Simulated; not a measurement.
# Sn: computed property card

Sn:
```cif
data_Sn8
_chemical_formula_sum 'Sn8'
_space_group_name_H-M_alt 'Fd-3m :1'
_space_group_IT_number 227
_space_group_name_Hall 'F 4d 2 3 -1d'
_cell_length_a 6.54124
_cell_length_b 6.54124
_cell_length_c 6.54124
_cell_angle_alpha 90.000
_cell_angle_beta 90.000
_cell_angle_gamma 90.000
loop_
_atom_site_label
_atom_site_type_symbol
_atom_site_symmetry_multiplicity
_atom_site_Wyckoff_symbol
_atom_site_fract_x
_atom_site_fract_y
_atom_site_fract_z
_atom_site_occupancy
Sn1 Sn 8 a 0.00000 0.00000 0.00000 1
```
(The calculation used a cell of 2 atoms; values per cell refer to that cell.)

Space group Fd-3m (No. 227), diamond; conventional cell a = b = c = 6.541 Å, α = β = γ = 90.00°.

Method: DFT-PBEsol with PAW potentials. The cell and atoms are relaxed at this level. Other levels are named where they apply.

Cell and energy:

Volume per atom: 34.99 Å³
Density: 5.63 g/cm³

Electronic structure:

- Electronic character = metallic (no gap)
- Density of states at the Fermi level = 0.04 states/eV per atom (mean over ±0.08 eV)
- Gap with spin–orbit coupling = none (metallic)

Mechanics:

* **Bulk modulus (Birch–Murnaghan fit)**: 413 kbar
* **Pressure derivative B′**: 4.9
* **Elastic constants (relaxed ions, GPa)**: C11 = 61.7, C12 = 31.2, C44 = 26.7
* **Mechanical stability**: stable (all eigenvalues of C positive)
* **Hill bulk and shear moduli**: 41.4 and 21.3 GPa
* **Young's modulus**: 54.5 GPa
* **Poisson's ratio**: 0.28
* **Debye temperature from the elastic constants**: 197 K

Phonons:

- Highest zone-centre frequency = 181 cm⁻¹
- Zone-centre stability = no imaginary mode at Γ

Measured values beside these (the calculation is for a static lattice, so differences also hold thermal and zero-point effects unless the basis says static lattice):

```tsv
quantity	measured	PBEsol	basis and source
gap (eV)	0.00	0.00 (0.00 with spin–orbit coupling)	temperature not stated; as given in arXiv:1807.05623
a (Å)	6.477	6.541	static lattice; 0 K; static lattice: zero-point anharmonic expansion removed; as given in Daniel Mejia-Rodriguez, S. B. Trickey, Physical review. B. (2018), arXiv:1807.09216
B₀ (GPa)	42.8	41.3	static lattice; 0 K; 0 K value with the zero-point phonon effect removed; as given in Daniel Mejia-Rodriguez, S. B. Trickey, Physical review. B. (2018), arXiv:1807.09216
C11 (GPa)	69.0	61.7	0 K or low temperature; as given in arXiv:2110.11888
C12 (GPa)	29.3	31.2	0 K or low temperature; as given in arXiv:2110.11888
C44 (GPa)	36.2	26.7	0 K or low temperature; as given in arXiv:2110.11888
```

This is a known low-temperature phase of the composition, computed here at zero pressure and temperature. The cell was relaxed with PBEsol under the symmetry of its start. As this level gives no gap, shear constants depend on the k-mesh and smearing (Fermi–Dirac, 0.1 eV here). As this level gives no gap, phonon frequencies hold no LO–TO term and depend on the k-mesh and smearing (Fermi–Dirac, 0.1 eV here). Scalar-relativistic: spin–orbit coupling is off unless named, which matters more the heavier the elements.

Potentials: the earlier of the program's two PAW sets. The files were generated under PBE; for other functionals the program regenerates the frozen cores, and for LDA and PBEsol the local potential too.
